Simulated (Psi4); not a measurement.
**HF/3-21G run of OCS (carbonyl sulfide)**

Aim: the vertical singlet–triplet gap of OCS (carbonyl sulfide) at HF/3-21G, from 2 runs. The job is set up through a Python script.

Program for the calculation: Psi4 1.11.

**The experiment to reproduce.**

From NIST CCCBDB, for the gas: dipole moment 0.71 D.

The results are compared with them further down.

### 1 The system as given

OCS: 3 atoms, total charge 0, spin state singlet. SMILES: `O=C=S`. Geometry: relaxed at PBE0-D4/def2-TZVP.

Bond lengths: O1–C2 1.152 Å, C2–S3 1.558 Å. Angles: O1–C2–S3 180.0°.

### 2 Energy and forces at HF/3-21G

Contents of job.py:

```python
import psi4

psi4.set_memory('1600 MB')
psi4.set_num_threads(1)
psi4.set_output_file('psi4.out', False)

molecule = psi4.geometry("""
0 1
O      0.921990     0.684410     0.582150
C      0.096740     0.071800     0.061080
S     -1.018720    -0.756210    -0.643230
units angstrom
symmetry c1
no_reorient
no_com
""")

options = {'basis': '3-21G', 'reference': 'rhf', 'puream': True, 'e_convergence': 1e-09, 'd_convergence': 1e-08, 'scf_type': 'pk'}
psi4.set_options(options)

energy_value, wavefunction = psi4.gradient("hf", molecule=molecule, return_wfn=True)
print('gradient / Eh bohr^-1')
print(energy_value.np.round(6))
print(f'energy = {wavefunction.energy():.10f} Eh')
```

The run is started by

```
$ python job.py
```

psi4.out, cut to the lines that bear on the results:

```text
[...]
  Running in c1 symmetry.
[...]
  Nuclear repulsion =   79.654995893813862
[...]
  Multiplicity = 1
[...]
  Nalpha       = 15
  Nbeta        = 15
[...]
    Number of basis functions: 31
[...]
   @RHF iter   1:  -507.58848664105250   -4.03530e-01   1.25977e-02 DIIS/ADIIS
[...]
   @RHF iter  11:  -507.66365579393909   -1.30740e-12   2.57422e-09 DIIS
[...]
    Orbital Energies [Eh]
    ---------------------
    Doubly Occupied:
       1A    -91.351140     2A    -20.591603     3A    -11.405720
       4A     -8.951642     5A     -6.627548     6A     -6.621890
       7A     -6.621890     8A     -1.547908     9A     -1.122313
      10A     -0.775710    11A     -0.678117    12A     -0.678117
      13A     -0.626912    14A     -0.417103    15A     -0.417103
[...]
  @RHF Final Energy:  -507.66365579393909
   => Energetics <=
    Nuclear Repulsion Energy =             79.6549958938138616
    One-Electron Energy =                -857.7678656757151430
    Two-Electron Energy =                 270.4492139879621959
    Total Energy =                       -507.6636557939390855
[...]
 Multipole Moments:
 ------------------------------------------------------------------------------------
     Multipole            Electronic (a.u.)      Nuclear  (a.u.)        Total (a.u.)
 ------------------------------------------------------------------------------------
 L = 1.  Multiply by 2.5417464519 to convert [e a0] to [Debye]
 Dipole X            :         15.7858022          -15.7662874            0.0195148
 Dipole Y            :         11.7180775          -11.7036030            0.0144744
 Dipole Z            :          9.9673986           -9.9550772            0.0123214
 Magnitude           :                                                    0.0272425
[...]
  -Total Gradient:
     Atom            X                  Y                   Z
    ------   -----------------  -----------------  -----------------
       1        0.013049330575     0.009688771482     0.008239523001
       2       -0.052110545327    -0.038685404876    -0.032903119936
       3        0.039061214744     0.028996633388     0.024663596934
[...]
```

Standard output:

```text
gradient / Eh bohr^-1
[[ 0.013049  0.009689  0.00824 ]
 [-0.052111 -0.038685 -0.032903]
 [ 0.039061  0.028997  0.024664]]
energy = -507.6636557939 Eh
```

It took 1.1 s on 1 thread of Intel Xeon 6975P-C (Granite Rapids), shared host; peak memory 0.18 GiB.

### 3 The triplet at the same level

Contents of cos.py:

```python
import psi4

psi4.set_memory(1600000000)
psi4.set_num_threads(1)
psi4.set_output_file('run.log', False)

mol = psi4.geometry("""
0 3
O      1.74230859     1.29334746     1.10010406
C      0.18281211     0.13568234     0.11542447
S     -1.92510180    -1.42902979    -1.21552854
units bohr
symmetry c1
""")

psi4.set_options({
    'basis': '3-21G',
    'reference': 'uhf',
    'puream': True,
    'e_convergence': 1e-09,
    'd_convergence': 1e-08,
    'scf_type': 'pk',
    'maxiter': 100,
})

result, w = psi4.gradient('scf', return_wfn=True)
print('gradient / Eh bohr^-1')
print(result.np.round(6))
print(f'energy = {w.energy():.10f} Eh')
for k, v in sorted(psi4.core.scalar_variables().items()):
    print(f'{k:45s} {v:18.10f}')
```

The run is started by

```
$ python cos.py
```

run.log, cut to the lines that bear on the results:

```text
[...]
  Running in c1 symmetry.
[...]
  Nuclear repulsion =   79.654995880865258
[...]
  Multiplicity = 3
[...]
  Nalpha       = 16
  Nbeta        = 14
[...]
    Number of basis functions: 31
[...]
   @UHF iter   1:  -507.42589238068518   -2.40936e-01   1.03650e-02 ADIIS/DIIS
[...]
   @UHF iter  25:  -507.49716462051265   -3.63798e-12   9.92344e-09 DIIS
[...]
   @S^2 Observed:                2.011896874E+00
[...]
  @UHF Final Energy:  -507.49716462051265
   => Energetics <=
    Nuclear Repulsion Energy =             79.6549958808652576
    One-Electron Energy =                -857.8931776346813649
    Two-Electron Energy =                 270.7410171333034441
    Total Energy =                       -507.4971646205126490
  UHF NO Occupations:
  HONO-2 :   14  A 1.9974063
  HONO-1 :   15  A 1.0000000
[...]
 Multipole Moments:
 ------------------------------------------------------------------------------------
     Multipole            Electronic (a.u.)      Nuclear  (a.u.)        Total (a.u.)
 ------------------------------------------------------------------------------------
 L = 1.  Multiply by 2.5417464519 to convert [e a0] to [Debye]
 Dipole X            :          0.0000180            0.0000003            0.0000183
 Dipole Y            :          0.0000028           -0.0000001            0.0000028
 Dipole Z            :         -0.6561981           -0.0192484           -0.6754466
 Magnitude           :                                                    0.6754466
[...]
  -Total Gradient:
     Atom            X                  Y                   Z
    ------   -----------------  -----------------  -----------------
       1       -0.000002667420    -0.000001196486    -0.130413450436
       2        0.000006983546     0.000001384567    -0.010036383339
       3       -0.000004316126    -0.000000188081     0.140449833790
[...]
```

The script printed:

```text
gradient / Eh bohr^-1
[[-3.00000e-06 -1.00000e-06 -1.30413e-01]
 [ 7.00000e-06  1.00000e-06 -1.00360e-02]
 [-4.00000e-06 -0.00000e+00  1.40450e-01]]
energy = -507.4971646205 Eh
CURRENT ENERGY                                   -507.4971646205
CURRENT REFERENCE ENERGY                         -507.4971646205
DD SOLVATION ENERGY                                 0.0000000000
HF KINETIC ENERGY                                 507.5746306885
HF POTENTIAL ENERGY                             -1015.0717953090
HF TOTAL ENERGY                                  -507.4971646205
HF VIRIAL RATIO                                     1.9998473799
NUCLEAR REPULSION ENERGY                           79.6549958809
ONE-ELECTRON ENERGY                              -857.8931776347
PCM POLARIZATION ENERGY                             0.0000000000
PE ENERGY                                           0.0000000000
SCF ITERATION ENERGY                             -507.4971646205
SCF ITERATIONS                                     25.0000000000
SCF TOTAL ENERGY                                 -507.4971646205
TWO-ELECTRON ENERGY                               270.7410171333
```

Run time: 1.3 s. Hardware: 1 thread of Intel Xeon 6975P-C (Granite Rapids), shared host; peak memory 0.18 GiB.

### 4 Summary of results

At HF/3-21G:

| quantity | value |
| --- | --- |
| singlet: total energy | -507.66366 Eh |
| singlet: dipole moment | 0.07 D |
| singlet: HOMO energy | -11.35 eV |
| singlet: LUMO energy | 3.35 eV |
| singlet: HOMO–LUMO gap | 14.70 eV |
| singlet: largest force on an atom | 3.742 eV/Å |
| triplet: total energy | -507.49716 Eh |
| triplet: dipole moment | 1.72 D |
| triplet: HOMO energy (highest over α and β) | -6.93 eV |
| triplet: LUMO energy (lowest over α and β) | -1.42 eV |
| triplet: ⟨S²⟩ | 2.012 |
| triplet: largest force on an atom | 7.222 eV/Å |
| vertical energy of the triplet above the singlet | 4.530 eV |

At this shape the triplet lies 4.53 eV (104 kcal/mol) above the singlet. The largest force (singlet) is 3.74 eV/Å: the shape isn't a stationary point for this species at this level. At HF/3-21G: Experiment gives 0.71 D for the dipole moment (NIST CCCBDB), so the computed value is 0.64 D (90 %) too low.
